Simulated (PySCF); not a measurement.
# PN (phosphorus nitride), step by step

We compute a structure relaxation (KT2/LANL08), then a single-point energy (B2GP-PLYP/cc-pV(T+d)Z), then the excited states (TD-MN12-SX/6-31G) of PN (phosphorus nitride). 

The calculation is run with PySCF 2.14.0.

1 further run of the same task is left out (for a faulty analytic Hessian).

**What was measured.**

NIST CCCBDB quotes, for the gas: dipole moment 2.75 D.

Huber and Herzberg, Constants of Diatomic Molecules quotes, for the gas: bond length 1.49087 Å.

The runs below are set against these values where they give the same quantity.

### 1 Starting point

The species is PN (2 atoms), meant as a singlet with charge 0. As SMILES, `N#P`. All atoms were displaced at random from a relaxed shape. The run starts from this shape.

Bond lengths: N1–P2 1.519 Å.

### 2 A geometry optimisation at KT2/LANL08 (core potential) (run 1)

Input file calc.py:

```python
from pyscf import gto, dft
from pyscf.geomopt.geometric_solver import kernel as optimise

mol = gto.M(
    atom=[
    ('N', (0.059431, 0.024805, -0.050720)),
    ('P', (-0.046876, -0.070381, 1.461747)),
],
    basis={'default': 'lanl08', 'N': '6-311g**'},
    verbose=3,
    charge=0,
    max_memory=1860,
    ecp={'P': 'lanl08'},
)

ks = dft.RKS(mol)
ks.xc = 'kt2'
converged, mol_eq = optimise(ks, maxsteps=100, convergence_set='GAU_TIGHT')
print('converged:', converged)
print(mol_eq.tostring())

ks.reset(mol_eq)
mol = mol_eq
ks.kernel()
e_final = ks.e_tot
print('E = %.10f Eh' % e_final)
```

On the command line:

```
$ OMP_NUM_THREADS=1 python calc.py
```

Standard output:

```text
convergence_set           GAU_TIGHT
maxiter                   100
----------------------------------------------------------
Custom engine selected.
Bonds will be generated from interatomic distances less than 1.20 times sum of covalent radii
6 internal coordinates being used (instead of 6 Cartesians)
Internal coordinate system (atoms numbered from 1):
Distance 1-2
Translation-X 1-2
Translation-Y 1-2
Translation-Z 1-2
Rotation-A 1-2
Rotation-B 1-2
Rotation-C 1-2
> ===== Optimization Info: ====
> Job type: Energy minimization
> Maximum number of optimization cycles: 100
> Initial / maximum trust radius (Angstrom): 0.100 / 0.300
> Convergence Criteria:
> Will converge when all 5 criteria are reached:
>  |Delta-E| < 1.00e-06
>  RMS-Grad  < 1.00e-05
>  Max-Grad  < 1.50e-05
>  RMS-Disp  < 4.00e-05
>  Max-Disp  < 6.00e-05
> === End Optimization Info ===

[... 6 lines left out ...]
WARN: Mole.unit (angstrom) is changed to Bohr
[... 1 line left out ...]
converged SCF energy = -62.0768784788297
[... 6 lines left out ...]
Step    0 : Gradient = 3.511e-03/3.514e-03 (rms/max) Energy = -62.0768784788
[... 7 lines left out ...]
converged SCF energy = -62.0768887796152
[... 14 lines left out ...]
converged SCF energy = -62.0768891390578
[... 9 lines left out ...]
Geometry optimization cycle 4
Cartesian coordinates (Angstrom)
 Atom        New coordinates             dX        dY        dZ
   N   0.059330   0.024679  -0.052196   -0.000068 -0.000072  0.000036
   P  -0.046989  -0.070480   1.463512    0.000000  0.000001  0.000053
converged SCF energy = -62.076889139585
--------------- RKS_Scanner gradients ---------------
         x                y                z
0 N     0.0000031712     0.0000033317    -0.0000046985
1 P    -0.0000000291    -0.0000000291     0.0000005622
----------------------------------------------
cycle 4: E = -62.0768891396  dE = -5.2728e-10  norm(grad) = 6.59929e-06
Step    3 : Displace = 3.548e-06/3.548e-06 (rms/max) Trust = 2.000e-01 (+) Grad = 4.666e-06/6.575e-06 (rms/max) E (change) = -62.0768891396 (-5.273e-10) Quality = 0.835
Hessian Eigenvalues: 4.97844e-02 5.00000e-02 5.00000e-02 ... 5.00000e-02 5.00000e-02 5.72847e-01
Converged! =D

converged: True
N           0.05933000        0.02467881       -0.05219642
P          -0.04698933       -0.07048024        1.46351180
converged SCF energy = -62.0768891395789
E = -62.0768891396 Eh
```

It took 3.9 s on 1 thread of Arm Neoverse V1, shared host; peak memory 0.25 GiB.

The path in brief:

```
step  energy from the first frame kept (eV)  largest force (eV/Å)
   0                                 0.0000                0.1807
   1                                -0.0003                0.0332
   2                                -0.0003                0.0004
   3                                -0.0003                0.0003
```

After the run. Bond lengths: N1–P2 1.522 Å.

### 3 The energy at B2GP-PLYP/cc-pV(T+d)Z (sfX2C) (run 3)

Input file input.xyz:

```xyz
2
NP
N      0.059330     0.024679    -0.052196
P     -0.046989    -0.070480     1.463512
```

Input file run.py:

```python
# phosphorous nitride
from pyscf import gto, dft, mp

mol = gto.M(
    atom='input.xyz',
    max_memory=1860,
    basis='cc-pv(t+d)z',
    verbose=4,
    charge=0,
    spin=0,
)

mf = dft.RKS(mol, xc='0.65*HF + 0.35*B88, 0.64*LYP')
mf = mf.x2c()
mf.kernel()

pt = mp.MP2(mf, frozen=6).run()
e_tot = mf.e_tot + 0.36 * pt.e_corr
print('PT2 part  %.8f' % (0.36 * pt.e_corr))
print('Final energy', e_tot)
```

On the command line:

```
$ OMP_NUM_THREADS=1 python run.py
```

Standard output:

```text
PySCF version 2.14.0

[INPUT] num. atoms = 2
[INPUT] num. electrons = 22
[INPUT] charge = 0
[INPUT] spin (= nelec alpha-beta = 2S) = 0
[INPUT] symmetry False subgroup None
[INPUT] Mole.unit = angstrom
[INPUT] Symbol           X                Y                Z      unit          X                Y                Z       unit  Magmom
[INPUT]  1 N      0.059330000000   0.024679000000  -0.052196000000 AA    0.112117450970   0.046636551028  -0.098636144798 Bohr   0.0
[INPUT]  2 P     -0.046989000000  -0.070480000000   1.463512000000 AA   -0.088796340867  -0.133187897259   2.765636860014 Bohr   0.0

nuclear repulsion = 36.4971572274938
number of shells = 8
number of NR pGTOs = 106
number of NR cGTOs = 69
basis = cc-pv(t+d)z
ecp = {}

******** <class 'pyscf.x2c.sfx2c1e.sfX2C1eRKS'> ********
method = sfX2C1eRKS
initial guess = minao
damping factor = 0
level_shift factor = 0
DIIS = <class 'pyscf.scf.diis.CDIIS'>
diis_start_cycle = 1
diis_space = 8
diis_damp = 0
SCF conv_tol = 1e-09
SCF conv_tol_grad = None
SCF max_cycles = 50
direct_scf = True
direct_scf_tol = 1e-13
XC library pyscf.dft.libxc version 7.0.0
    S. Lehtola, C. Steigemann, M. J.T. Oliveira, and M. A.L. Marques.,  SoftwareX 7, 1–5 (2018)
XC functionals = 0.65*HF + 0.35*B88, 0.64*LYP
    A. D. Becke.,  Phys. Rev. A 38, 3098 (1988)
    C. Lee, W. Yang, and R. G. Parr.,  Phys. Rev. B 37, 785 (1988)
    B. Miehlich, A. Savin, H. Stoll, and H. Preuss.,  Chem. Phys. Lett. 157, 200 (1989)
radial grids:
    Treutler-Ahlrichs [JCP 102, 346 (1995); DOI:10.1063/1.469408] (M4) radial grids

becke partition: Becke, JCP 88, 2547 (1988); DOI:10.1063/1.454033
pruning grids: <function nwchem_prune>
grids dens level: 3
symmetrized grids: False
atomic radii adjust function: <function treutler_atomic_radii_adjust>
small_rho_cutoff = 0

******** <class 'pyscf.x2c.sfx2c1e.SpinFreeX2CHelper'> ********
approx = 1e
xuncontract = 1
Set gradient conv threshold to 3.16228e-05
Initial guess from minao.
tot grids = 33088
init E= -396.409972545721
  HOMO = -0.330176255028391  LUMO = -0.0813462277005997  gap/eV = 6.77101
cycle= 1 E= -396.447164017473  delta_E= -0.0372  |g|= 0.404  |ddm|= 2.45
  HOMO = -0.334258675173254  LUMO = -0.0136523570118795  gap/eV = 8.72414
cycle= 2 E= -396.332070017289  delta_E= 0.115  |g|= 0.803  |ddm|= 1.29
  HOMO = -0.397112719258943  LUMO = -0.0296303273210275  gap/eV = 9.99971
cycle= 3 E= -396.495838257235  delta_E= -0.164  |g|= 0.0309  |ddm|= 0.818
  HOMO = -0.390170147592185  LUMO = -0.0180337769775882  gap/eV = 10.12635
cycle= 4 E= -396.496183373174  delta_E= -0.000345  |g|= 0.0131  |ddm|= 0.0687
  HOMO = -0.392994483952324  LUMO = -0.019507480072892  gap/eV = 10.16310
cycle= 5 E= -396.49623601499  delta_E= -5.26e-05  |g|= 0.00378  |ddm|= 0.0214
  HOMO = -0.392774251184145  LUMO = -0.0195372459844117  gap/eV = 10.15630
cycle= 6 E= -396.496242137257  delta_E= -6.12e-06  |g|= 0.00122  |ddm|= 0.00866
  HOMO = -0.39278957017102  LUMO = -0.0195541054655607  gap/eV = 10.15625
cycle= 7 E= -396.496242749598  delta_E= -6.12e-07  |g|= 0.000171  |ddm|= 0.00277
  HOMO = -0.39280238052533  LUMO = -0.0195530150771226  gap/eV = 10.15663
cycle= 8 E= -396.496242762591  delta_E= -1.3e-08  |g|= 1.02e-05  |ddm|= 0.000391
  HOMO = -0.392799368458319  LUMO = -0.0195522642065065  gap/eV = 10.15657
cycle= 9 E= -396.496242762641  delta_E= -5.02e-11  |g|= 2.95e-06  |ddm|= 3.58e-05
  HOMO = -0.392799678939838  LUMO = -0.0195527746656376  gap/eV = 10.15657
Extra cycle  E= -396.496242762642  delta_E= -9.09e-13  |g|= 2.53e-06  |ddm|= 6.95e-06
converged SCF energy = -396.496242762642

******** <class 'pyscf.mp.mp2.RMP2'> ********
nocc = 5, nmo = 63
frozen orbitals 6
E(RMP2) = -396.92511288432  E_corr = -0.428870121677698
E(SCS-RMP2) = -396.914491627577  E_corr = -0.418248864934781
E_corr(same-spin) = -0.111225324321296
E_corr(oppo-spin) = -0.317644797356401
PT2 part  -0.15439324
Final energy -396.65063600644595
```

Wall time 2.6 s (1 thread of Arm Neoverse V1, shared host); peak memory 0.23 GiB.

### 4 The excited states at TD-MN12-SX/6-31G (density fitting, C-PCM chlorobenzene, spin of roots singlet) (run 4)

Input file calc.py:

```python
from pyscf import gto, dft, tdscf, solvent

mol = gto.M(
    atom=[
    ('N', (0.059330, 0.024679, -0.052196)),
    ('P', (-0.046989, -0.070480, 1.463512)),
],
    max_memory=1860,
    charge=0,
    verbose=3,
    basis='6-31g',
    cart=True,
)

mf = dft.RKS(mol)
mf.xc = 'mn12-sx'
mf = mf.density_fit()
mf = mf.PCM()
mf.with_solvent.method = 'C-PCM'
mf.with_solvent.eps = 5.6968
mf.kernel()

energy = mf.e_tot
print('E(%s) = %.9f' % ('MN12-SX', energy))

td = mf.TDDFT()
td.nstates = 5
td.kernel()
td.analyze()
roots = td.e * 27.211386
osc = td.oscillator_strength()
print('state   eV      nm      f')
for i, (w, f) in enumerate(zip(roots, osc), 1):
    print('%3d %9.4f %8.1f %9.5f' % (i, w, 1239.842 / w, f))
```

On the command line:

```
$ OMP_NUM_THREADS=1 python calc.py
```

Standard output:

```text
WARN: PCM is an experimental feature. It is still in testing.
Features and APIs may be changed in the future.

converged SCF energy = -395.901548490143
E(MN12-SX) = -395.901548490

WARN: PCM is an experimental feature. It is still in testing.
Features and APIs may be changed in the future.

Excitation energies (eV)
[5.02479877 5.26704325 5.26704798 5.28313557 5.28329119]

** Singlet excitation energies and oscillator strengths **
state   eV      nm      f
  1    5.0248    246.7   0.00000
  2    5.2670    235.4   0.00511
  3    5.2670    235.4   0.00511
  4    5.2831    234.7   0.00000
  5    5.2833    234.7   0.00000
```

Run time: 8.4 s. Hardware: 1 thread of Arm Neoverse V1, shared host; peak memory 0.24 GiB.

The roots found:

```
excited state  energy (eV)  strength
            1        5.025    0.0000
            2        5.267    0.0051
            3        5.267    0.0051
            4        5.283    0.0000
            5        5.283    0.0000
```

### 5 What came out

| quantity | value |
| --- | --- |
| run 1, KT2/LANL08: total energy at the end | -62.07689 Eh |
| run 1, KT2/LANL08: dipole moment | 2.22 D |
| run 1, KT2/LANL08: HOMO energy | -7.84 eV |
| run 1, KT2/LANL08: LUMO energy | -3.05 eV |
| run 1, KT2/LANL08: HOMO–LUMO gap | 4.79 eV |
| run 1, KT2/LANL08: bond length | 1.522 Å |
| run 3, B2GP-PLYP/cc-pV(T+d)Z: total energy | -396.65064 Eh |
| run 3, B2GP-PLYP/cc-pV(T+d)Z: dipole moment (SCF part) | 3.03 D |
| run 3, B2GP-PLYP/cc-pV(T+d)Z: HOMO energy (SCF part's orbitals) | -10.69 eV |
| run 3, B2GP-PLYP/cc-pV(T+d)Z: LUMO energy (SCF part's orbitals) | -0.53 eV |
| run 3, B2GP-PLYP/cc-pV(T+d)Z: HOMO–LUMO gap (SCF part's orbitals) | 10.16 eV |
| run 4, TD-MN12-SX/6-31G: ground-state or mean-field energy | -395.90155 Eh |
| run 4, TD-MN12-SX/6-31G: dipole moment (MN12-SX Kohn–Sham density) | 3.32 D |
| run 4, TD-MN12-SX/6-31G: HOMO energy (MN12-SX Kohn–Sham orbitals) | -8.97 eV |
| run 4, TD-MN12-SX/6-31G: LUMO energy (MN12-SX Kohn–Sham orbitals) | -2.41 eV |
| run 4, TD-MN12-SX/6-31G: HOMO–LUMO gap (MN12-SX Kohn–Sham orbitals) | 6.57 eV |
| run 4, TD-MN12-SX/6-31G: solvent term in the energy | -21.2 kJ/mol |
| run 4, TD-MN12-SX/6-31G: lowest singlet excitation energy | 5.02 eV |

The optimisation (run 1, KT2/LANL08) took 3 steps and changed the energy by -0.000 eV. At KT2/LANL08: Experiment gives 2.75 D for the dipole moment (NIST CCCBDB), so the computed value is 0.53 D (19 %) too low. At KT2/LANL08: Experiment gives 1.491 Å for the bond length (Huber and Herzberg, Constants of Diatomic Molecules), so the computed value is 0.032 Å (2.1 %) too high.
